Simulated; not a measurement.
**H2O+ (doublet): correlated methods under varied settings at distance O1–H2 = 1.004 Å**

Aim: run H2O+ (doublet) at one geometry under a spread of methods and options, and see what each costs and gives.

The runs use an electronic-structure code, Gaussian basis; the settings change from run to run.

20 further runs of the same task are left out: 16 that didn't finish, 4 set aside as unsound or not needed.

## (1) What is computed

The geometry derives from a PBE0/def2-TZVP stationary point (not a proven minimum). One bond is set to the value named and the two fragments are kept rigid.

3 atoms, charge 1, spin multiplicity 2.

Atoms are counted from 1 here; the program's logs count them from 0.

Bond lengths: O1–H2 1.004 Å, O1–H3 1.004 Å. Angles: H2–O1–H3 109.8°.

## (2) HF/def2-SVPD

in.yaml reads:

```yaml
crystal:
  periodic: [false, false, false]
  atoms:
    - {symbol: O, position_ang: [0.000000, -0.064607, 0.000000]}
    - {symbol: H, position_ang: [0.000000, 0.512764, -0.821140]}
    - {symbol: H, position_ang: [0.000000, 0.512764, 0.821140]}
basis:
  gaussian: {orbitals: def2-SVPD}
total_charge: 1
magnetization: {spin_polarized: true, initial_magnetization: 1}
hamiltonian: {xc: hf}
output: {orbitals: {seedname: orbitals}}
```

On the command line:

```sh
dft run in.yaml --threads 1 --pin off --events-out ev --progress --plain --max-ram 2393MiB
```

The program printed:

```text
Functional definition: HF
  name "HF"
  cite "Fock, Z. Phys. 61, 126 (1930) doi:10.1007/BF01340294"
  parent pbe
  exchange = exact_x
  correlation = 0
332 factors; their error is unknown
mean field evaluation 1: about -2053.9295 eV, gradient 2.6e1 eV
mean field evaluation 2: about -2055.8541 eV, gradient 1.1e1 eV
mean field evaluation 4: about -2056.2410 eV, gradient 2.9e-1 eV
mean field evaluation 8: about -2056.2420 eV, gradient 4.7e-2 eV
mean field evaluation 16: about -2056.3096 eV, gradient 2.7e-5 eV
mean field -2056.30962241 eV, -75.5679848070 hartree, gradient 2.7e-5 eV, S^2 0.757666; 0 other end points of the search recorded, 0 dependent functions left out
reference -2056.30962241 eV, -75.5679848070 hartree; 5, 4 occupied and 34, 35 virtual orbitals, 332 factors
Total energy: -2056.30962241 eV, -75.5679848070 hartree
```

Wall time 0.06 s (1 thread of AMD EPYC 9B45, shared host).

From the report: ⟨S²⟩ of the determinant 0.758 (pure doublet: 0.75).

## (3) MRCISD+Q(1,4)/6-31G*

in.yaml reads:

```yaml
crystal:
  periodic: [false, false, false]
  atoms:
    - {symbol: O, position_ang: [0.000000, -0.064607, 0.000000]}
    - {symbol: H, position_ang: [0.000000, 0.512764, -0.821140]}
    - {symbol: H, position_ang: [0.000000, 0.512764, 0.821140]}
basis:
  gaussian: {orbitals: "6-31G*"}
total_charge: 1
magnetization: {spin_polarized: false, initial_magnetization: 1}
correlation: {method: fic_mrcisd_q, electrons: outside_noble_gas, active_space: {window: {electrons: 1, orbitals: 4}}}
```

Launched as before.

The program printed, cut to the lines that bear on the results:

```text
Functional definition: HF
  name "HF"
  cite "Fock, Z. Phys. 61, 126 (1930) doi:10.1007/BF01340294"
  parent pbe
[...]
189 factors; integrals over basis functions are off by at most 6.0e-4 eV
[...]
mean field -2057.45859262 eV, -75.6102086834 hartree, gradient 2.5e-6 eV, S^2 0.750000; 0 other end points of the search recorded, 0 dependent functions left out
reference -2057.45859262 eV, -75.6102086834 hartree; 5, 4 occupied and 14, 15 virtual orbitals, 189 factors
state -2057.45859262 eV, -75.6102086834 hartree
contracted CI cycle   1: correlation 0.00000000 eV, 0.0000000000 hartree, residual 2.13e1 eV
contracted CI cycle   2: correlation -4.14044212 eV, -0.1521584413 hartree, residual 2.72e0 eV
contracted CI cycle   3: correlation -4.24497427 eV, -0.1559999272 hartree, residual 6.67e-1 eV
contracted CI cycle   4: correlation -4.25103276 eV, -0.1562225726 hartree, residual 1.49e-1 eV
contracted CI cycle   5: correlation -4.25137558 eV, -0.1562351710 hartree, residual 3.80e-2 eV
contracted CI cycle   6: correlation -4.25139509 eV, -0.1562358879 hartree, residual 8.34e-3 eV
contracted CI cycle   7: correlation -4.25139629 eV, -0.1562359319 hartree, residual 2.22e-3 eV
contracted CI cycle   8: correlation -4.25139636 eV, -0.1562359344 hartree, residual 5.41e-4 eV
state -2057.45859262 eV, -75.6102086834 hartree; corrected -2061.90759783 eV, -75.7737066091 hartree
WARN: 3 active orbitals are nearly empty or full. The corrections depend on them more than the energy does, and are more stable in an active space without them
Total energy: -2061.90759783 eV, -75.7737066091 hartree
```

It took 0.3 s on 1 thread of AMD EPYC 9B45, shared host.

From the report: 1 determinant; active occupations 1.00, 0.00, 0.00, 0.00. The report marks this result as in doubt.

## (4) NEVPT4(SD)(9,7)/cc-pVDZ

in.yaml reads:

```yaml
crystal:
  periodic: [false, false, false]
  atoms:
    - {symbol: O, position_ang: [0.000000, -0.064607, 0.000000]}
    - {symbol: H, position_ang: [0.000000, 0.512764, -0.821140]}
    - {symbol: H, position_ang: [0.000000, 0.512764, 0.821140]}
basis:
  gaussian: {orbitals: cc-pVDZ, fitting: {mean_field: def2-universal-jkfit}}
total_charge: 1
magnetization: {spin_polarized: false, initial_magnetization: 1}
correlation: {method: fic_nevpt4_sd, electrons: all, active_space: {window: {electrons: 9, orbitals: 7}, states: [{multiplicity: 2, weights: [0.5, 1]}, {multiplicity: 4, weights: [1]}], root: 0}}
```

Launched as before.

The program printed:

```text
Functional definition: HF
  name "HF"
  cite "Fock, Z. Phys. 61, 126 (1930) doi:10.1007/BF01340294"
  parent pbe
  exchange = exact_x
  correlation = 0
113 factors; integrals over basis functions are off by at most 2.3e-1 eV
mean field evaluation 1: about -2055.9631 eV, gradient 3.3e1 eV
mean field evaluation 2: about -2057.5755 eV, gradient 1.4e1 eV
mean field evaluation 4: about -2057.9715 eV, gradient 1.7e-1 eV
mean field -2057.97162252 eV, -75.6290621843 hartree, gradient 1.1e-6 eV, S^2 0.750000; 0 other end points of the search recorded, 0 dependent functions left out
reference -2057.97162252 eV, -75.6290621843 hartree; 5, 4 occupied and 19, 20 virtual orbitals, 113 factors
state -2058.81701228 eV, -75.6601296851 hartree
state -2056.78689176 eV, -75.5855241318 hartree
state -2058.81701228 eV, -75.6601296851 hartree; corrected -2062.82434696 eV, -75.8073965180 hartree
state -2056.78689176 eV, -75.5855241318 hartree; corrected -2060.77750269 eV, -75.7321763788 hartree
state -2046.71983090 eV, -75.2155664690 hartree
state -2046.71983090 eV, -75.2155664690 hartree; corrected -2050.52936444 eV, -75.3555642445 hartree
Total energy: -2062.82434696 eV, -75.8073965180 hartree
```

Run time: 0.66 s. Hardware: 1 thread of AMD EPYC 9B45, shared host.

From the report: 169 determinants; active occupations (of the averaged states) 2.00, 1.99, 1.97, 1.40, 1.20, 0.41, 0.03.

## (5) BCCD on ROHF/STO-3G

in.yaml reads:

```yaml
crystal:
  periodic: [false, false, false]
  atoms:
    - {symbol: O, position_ang: [0.000000, -0.064607, 0.000000]}
    - {symbol: H, position_ang: [0.000000, 0.512764, -0.821140]}
    - {symbol: H, position_ang: [0.000000, 0.512764, 0.821140]}
basis:
  gaussian: {orbitals: STO-3G, point_charges: [{charge: -0.50, position_ang: [2.635, -0.847, 0.030]}]}
total_charge: 1
magnetization: {spin_polarized: false, initial_magnetization: 1}
correlation: {method: bccd, electrons: valence}
```

The command is unchanged.

The program printed, cut to the lines that bear on the results:

```text
Functional definition: HF
  name "HF"
  cite "Fock, Z. Phys. 61, 126 (1930) doi:10.1007/BF01340294"
  parent pbe
[...]
90 factors; integrals over basis functions are off by at most 6.6e-6 eV
[...]
mean field -2034.13549713 eV, -74.7531007330 hartree, gradient 8.6e-7 eV, S^2 0.750000; 1 other end points of the search recorded, 0 dependent functions left out
determinant -2034.13549713 eV, -74.7531007330 hartree, with singles and doubles -2035.34672108 eV, -74.7976123920 hartree
determinant -2032.02892044 eV, -74.6756854674 hartree, with singles and doubles -2033.01987328 eV, -74.7121023125 hartree
1 core orbitals not correlated: weight in the atoms' cores, before any rotation towards them, 1.000 or more for the frozen orbitals, at most 0.000 for the correlated occupied ones
reference -2034.13549713 eV, -74.7531007330 hartree; 4, 3 occupied and 2, 3 virtual orbitals, 90 factors
second order -0.81855540 eV of doubles, -0.02819323 eV of singles
cycle   1  -1.21191591 eV  change   -6.9e-4 eV  update   3.7e-3
[...]
cycle   9  -1.20925253 eV  change   -4.0e-6 eV  update   2.3e-6
Total energy: -2035.34474967 eV, -74.7975399440 hartree
```

Wall time 0.09 s (1 thread of AMD EPYC 9B45, shared host).

From the report: correlation -1.2093 eV; largest double amplitude 0.08.

## (6) CCSDT(Q) on UHF/STO-3G

in.yaml reads:

```yaml
crystal:
  periodic: [false, false, false]
  atoms:
    - {symbol: O, position_ang: [0.000000, -0.064607, 0.000000]}
    - {symbol: H, position_ang: [0.000000, 0.512764, -0.821140]}
    - {symbol: H, position_ang: [0.000000, 0.512764, 0.821140]}
basis:
  gaussian: {orbitals: STO-3G}
total_charge: 1
magnetization: {spin_polarized: true, initial_magnetization: 1}
correlation: {method: ccsdt_q, electrons: all}
output: {forces: true}
```

Launched as before.

The program printed, cut to the lines that bear on the results:

```text
Functional definition: HF
  name "HF"
  cite "Fock, Z. Phys. 61, 126 (1930) doi:10.1007/BF01340294"
  parent pbe
[...]
92 factors; integrals over basis functions are off by at most 3.3e-8 eV
[...]
mean field -2031.82123359 eV, -74.6680531166 hartree, gradient 6.1e-6 eV, S^2 0.756492; 1 other end points of the search recorded, 0 dependent functions left out
determinant -2031.82123359 eV, -74.6680531166 hartree, with singles and doubles -2032.95906672 eV, -74.7098677127 hartree
determinant -2029.72396457 eV, -74.5909799018 hartree, with singles and doubles -2030.69804418 eV, -74.6267766672 hartree
reference -2031.82123359 eV, -74.6680531166 hartree; 5, 4 occupied and 2, 3 virtual orbitals, 92 factors
second order -0.79896243 eV of doubles, -0.00000000 eV of singles
cycle   1  -1.00815626 eV  change   -2.1e-1 eV  update   3.5e-2
[...]
cycle  10  -1.14404916 eV  change    4.5e-7 eV  update   1.0e-6
perturbative correction 0.00043226 eV, 0.0000158853 hartree
[...]
Total energy: -2032.96485049 eV, -74.7100802624 hartree
Atom 0 at     0.000000    -0.064607     0.000000 Å, force     0.000000    -3.556681    -0.000000 eV/Å
Atom 1 at     0.000000     0.512764    -0.821140 Å, force    -0.000000     1.778341    -2.165458 eV/Å
Atom 2 at     0.000000     0.512764     0.821140 Å, force    -0.000000     1.778341     2.165458 eV/Å
Dipole moment:     0.000000     0.471598     0.000000 e Å
```

Wall time 1.8 s (1 thread of AMD EPYC 9B45, shared host).

From the report: ⟨S²⟩ of the determinant 0.756 (pure doublet: 0.75); correlation -1.1436 eV; T1 0.007; largest double amplitude 0.08.

## (7) CCSDT(Q)/B/cc-pVDZ

Edit in.yaml of step 6 so:

```diff
@@ -7,6 +7,6 @@
 basis:
-  gaussian: {orbitals: STO-3G}
+  gaussian: {orbitals: cc-pVDZ}
 total_charge: 1
 magnetization: {spin_polarized: true, initial_magnetization: 1}
-correlation: {method: ccsdt_q, electrons: all}
-output: {forces: true}
+hamiltonian: {xc: {name: B3LYP}}
+correlation: {method: ccsdt_q_b, electrons: valence}
```

The command is unchanged.

The program printed, cut to the lines that bear on the results:

```text
Functional definition: B3LYP
  name "B3LYP"
  cite "Stephens, Devlin, Chabalowski & Frisch, J. Phys. Chem. 98, 11623 (1994) doi:10.1021/j100096a001"
  cite "Becke, Phys. Rev. A 38, 3098 (1988) doi:10.1103/PhysRevA.38.3098"
  cite "Lee, Yang & Parr, Phys. Rev. B 37, 785 (1988) doi:10.1103/PhysRevB.37.785"
  cite "Vosko, Wilk & Nusair, Can. J. Phys. 58, 1200 (1980) doi:10.1139/p80-159"
[...]
385 factors; integrals over basis functions are off by at most 1.1e-7 eV
[...]
mean field -2067.32502211 eV, -75.9727932794 hartree, gradient 6.0e-6 eV, S^2 0.752482; 0 other end points of the search recorded, 0 dependent functions left out
1 core orbitals not correlated: weight in the atoms' cores, before any rotation towards them, 1.000 or more for the frozen orbitals, at most 0.000 for the correlated occupied ones
reference -2057.99281038 eV, -75.6298408238 hartree; 4, 3 occupied and 19, 20 virtual orbitals, 385 factors
second order -4.25005814 eV of doubles, -0.07562697 eV of singles
cycle   1  -4.60754267 eV  change   -2.8e-1 eV  update   3.4e-2
[...]
cycle  14  -4.79103558 eV  change    3.4e-7 eV  update   1.8e-7
perturbative correction -0.00628640 eV, -0.0002310208 hartree
Total energy: -2062.79013236 eV, -75.8061391548 hartree
```

Wall time 2 s (1 thread of AMD EPYC 9B45, shared host).

From the report: ⟨S²⟩ of the determinant 0.752 (pure doublet: 0.75); correlation -4.7973 eV; T1 0.007; largest double amplitude 0.04. The orbitals are Kohn-Sham ones, so correlation energy and T1 don't compare with those on Hartree-Fock orbitals.

## (8) MP2 on ROHF/cc-pVDZ

Edit in.yaml of step 7 so:

```diff
@@ -9,4 +9,3 @@
 total_charge: 1
-magnetization: {spin_polarized: true, initial_magnetization: 1}
-hamiltonian: {xc: {name: B3LYP}}
-correlation: {method: ccsdt_q_b, electrons: valence}
+magnetization: {spin_polarized: false, initial_magnetization: 1}
+correlation: {method: mp2, electrons: valence}
```

Launched as before.

The program printed:

```text
Functional definition: HF
  name "HF"
  cite "Fock, Z. Phys. 61, 126 (1930) doi:10.1007/BF01340294"
  parent pbe
  exchange = exact_x
  correlation = 0
217 factors; integrals over basis functions are off by at most 1.3e-3 eV
mean field evaluation 1: about -2055.9649 eV, gradient 3.3e1 eV
mean field evaluation 2: about -2055.9642 eV, gradient 3.3e1 eV
mean field evaluation 4: about -2057.9645 eV, gradient 1.5e0 eV
mean field evaluation 8: about -2057.9721 eV, gradient 2.1e-4 eV
mean field -2057.97209574 eV, -75.6290795748 hartree, gradient 2.3e-6 eV, S^2 0.750000; 0 other end points of the search recorded, 0 dependent functions left out
mean field evaluation 16: about -2058.0980 eV, gradient 2.7e-1 eV
1 core orbitals not correlated: weight in the atoms' cores, before any rotation towards them, 1.000 or more for the frozen orbitals, at most 0.000 for the correlated occupied ones
reference -2057.97209574 eV, -75.6290795748 hartree; 4, 3 occupied and 19, 20 virtual orbitals, 217 factors
second order -4.21249210 eV of doubles, -0.08333935 eV of singles
Total energy: -2062.26792719 eV, -75.7869484689 hartree
```

Run time: 0.06 s. Hardware: 1 thread of AMD EPYC 9B45, shared host.

## (9) NEVPT4(SD)(1,4)/6-31G*

Edit in.yaml of step 8 so:

```diff
@@ -7,5 +7,6 @@
 basis:
-  gaussian: {orbitals: cc-pVDZ}
+  gaussian: {orbitals: "6-31G*"}
 total_charge: 1
 magnetization: {spin_polarized: false, initial_magnetization: 1}
-correlation: {method: mp2, electrons: valence}
+correlation: {method: fic_nevpt4_sd, electrons: outside_noble_gas, active_space: {window: {electrons: 1, orbitals: 4}, states: [{multiplicity: 2, weights: [1, 0.5]}]}}
+scf: {lower_state_search: full}
```

The command is unchanged.

The program printed, cut to the lines that bear on the results:

```text
Functional definition: HF
  name "HF"
  cite "Fock, Z. Phys. 61, 126 (1930) doi:10.1007/BF01340294"
  parent pbe
[...]
299 factors; integrals over basis functions are off by at most 2.1e-8 eV
[...]
mean field -2057.45857094 eV, -75.6102078865 hartree, gradient 2.5e-6 eV, S^2 0.750000; 3 other end points of the search recorded, 0 dependent functions left out
reference -2057.45857094 eV, -75.6102078865 hartree; 5, 4 occupied and 14, 15 virtual orbitals, 299 factors
state -2057.30314520 eV, -75.6044960959 hartree
state -2042.74890834 eV, -75.0696377565 hartree
state -2057.30314520 eV, -75.6044960959 hartree; corrected -2061.86527083 eV, -75.7721511205 hartree
state -2042.74890834 eV, -75.0696377565 hartree; corrected -2047.55500045 eV, -75.2462583838 hartree
WARN: 2 active orbitals are nearly empty or full. The corrections depend on them more than the energy does, and are more stable in an active space without them
Total energy: -2057.09518070 eV, -75.5968535416 hartree
```

Wall time 0.27 s (1 thread of AMD EPYC 9B45, shared host).

From the report: 1 determinant; active occupations (of the averaged states) 0.67, 0.33, 0.00, 0.00. The report marks this result as in doubt.

## (10) CCSDT(Q)/B on ROHF/cc-pVDZ

in.yaml reads:

```yaml
crystal:
  periodic: [false, false, false]
  atoms:
    - {symbol: O, position_ang: [0.000000, -0.064607, 0.000000]}
    - {symbol: H, position_ang: [0.000000, 0.512764, -0.821140]}
    - {symbol: H, position_ang: [0.000000, 0.512764, 0.821140]}
basis:
  gaussian: {orbitals: cc-pVDZ}
total_charge: 1
magnetization: {spin_polarized: false, initial_magnetization: 1}
correlation: {method: ccsdt_q_b, electrons: valence}
output: {forces: true}
```

Same command.

The program printed, cut to the lines that bear on the results:

```text
Functional definition: HF
  name "HF"
  cite "Fock, Z. Phys. 61, 126 (1930) doi:10.1007/BF01340294"
  parent pbe
[...]
385 factors; integrals over basis functions are off by at most 1.1e-7 eV
[...]
mean field -2057.97209743 eV, -75.6290796371 hartree, gradient 2.3e-6 eV, S^2 0.750000; 1 other end points of the search recorded, 0 dependent functions left out
determinant -2057.97209743 eV, -75.6290796371 hartree, with singles and doubles -2062.71579633 eV, -75.8034073563 hartree
determinant -2055.99190844 eV, -75.5563090339 hartree, with singles and doubles -2060.67697262 eV, -75.7284819669 hartree
1 core orbitals not correlated: weight in the atoms' cores, before any rotation towards them, 1.000 or more for the frozen orbitals, at most 0.000 for the correlated occupied ones
reference -2057.97209743 eV, -75.6290796371 hartree; 4, 3 occupied and 19, 20 virtual orbitals, 385 factors
second order -4.21251347 eV of doubles, -0.08333920 eV of singles
cycle   1  -4.62834450 eV  change   -3.3e-1 eV  update   3.6e-2
[...]
cycle  13  -4.82273466 eV  change   -4.5e-7 eV  update   4.3e-7
perturbative correction -0.00614277 eV, -0.0002257426 hartree
[...]
Total energy: -2062.80097486 eV, -75.8065376096 hartree
Atom 0 at     0.000000    -0.064607     0.000000 Å, force     0.000000    -0.416832     0.000000 eV/Å
Atom 1 at     0.000000     0.512764    -0.821140 Å, force    -0.000000     0.208416    -0.022423 eV/Å
Atom 2 at     0.000000     0.512764     0.821140 Å, force     0.000000     0.208416     0.022423 eV/Å
Dipole moment:     0.000000     0.452228    -0.000000 e Å
```

Wall time 7.5 s (1 thread of AMD EPYC 9B45, shared host); peak memory 0.25 GiB.

From the report: correlation -4.8289 eV; T1 0.013; largest double amplitude 0.04.

## (11) All runs side by side

Where basis and cores are those of an earlier FCI/cc-pVDZ run (-2062.8012 eV), and the state is the same kind, the miss against it is given. † marks a result that the program doubts.

```tsv
level	correlated	functions	energy (eV)	from FCI (meV)	time
HF/def2-SVPD		39	-2056.3096		0.06 s
MRCISD+Q(1,4)/6-31G* †	outside noble gas	19	-2061.9076		0.3 s
NEVPT4(SD)(9,7)/cc-pVDZ (lowest root of an average)	all	24	-2062.8243		0.66 s
BCCD on ROHF/STO-3G (beside a point charge)	valence	7	-2035.3447		0.09 s
CCSDT(Q) on UHF/STO-3G	all	7	-2032.9649		1.8 s
CCSDT(Q)/B/cc-pVDZ (on B3LYP orbitals)	valence	24	-2062.7901	11.1	2 s
MP2 on ROHF/cc-pVDZ	valence	24	-2062.2679	533.3	0.06 s
NEVPT4(SD)(1,4)/6-31G* (mean of several states) †	outside noble gas	19	-2057.0952		0.27 s
CCSDT(Q)/B on ROHF/cc-pVDZ	valence	24	-2062.8010	0.3	7.5 s
```

## (12) Results

```
quantity                              value
    runs                                  9
quickest               HF/def2-SVPD, 0.06 s
 slowest  CCSDT(Q)/B on ROHF/cc-pVDZ, 7.5 s
```

Total energies in different bases, with other cores or another treatment of relativity can't be set against each other. CCSDT(Q)/B on ROHF/cc-pVDZ took 125 times as long as HF/def2-SVPD; the jobs differ in more than the method. Among the correlated runs with a miss given, it spans +0 to +533 meV. Cores frozen from Kohn-Sham orbitals shift the total energy.
